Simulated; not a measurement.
SnTe:
```cif
data_Sn4Te4
_chemical_formula_sum 'Te4 Sn4'
_space_group_name_H-M_alt 'Fm-3m'
_space_group_IT_number 225
_space_group_name_Hall '-F 4 2 3'
_cell_length_a 6.28836
_cell_length_b 6.28836
_cell_length_c 6.28836
_cell_angle_alpha 90.000
_cell_angle_beta 90.000
_cell_angle_gamma 90.000
loop_
_atom_site_label
_atom_site_type_symbol
_atom_site_symmetry_multiplicity
_atom_site_Wyckoff_symbol
_atom_site_fract_x
_atom_site_fract_y
_atom_site_fract_z
_atom_site_occupancy
Te1 Te 4 a 0.00000 0.00000 0.00000 1
Sn1 Sn 4 b 0.50000 0.50000 0.50000 1
```
(The calculation used a cell of 2 atoms; values per cell refer to that cell.)

PBEsol (plane waves, PAW) gives no gap without spin–orbit coupling.

**Question.** What happens when spin–orbit coupling is switched on?

**Answer.** A small gap opens, of at most about 0.23 eV (the smaller of those on the k-mesh and on the standard path; no search for the edges was made, and they lie near L between the sampled points, so the true gap at this level can be clearly smaller).

The cell was relaxed with PBEsol under the symmetry of its start. The measured gap is 0.30 eV (bulk gap, ARPES or transport; rounded; 0 K or low temperature; 4 K; as given in Yoichi Ando, Journal of the Physical Society of Japan (2013), arXiv:1304.5693), which this level misses.

Potentials: the later of the program's two PAW sets.
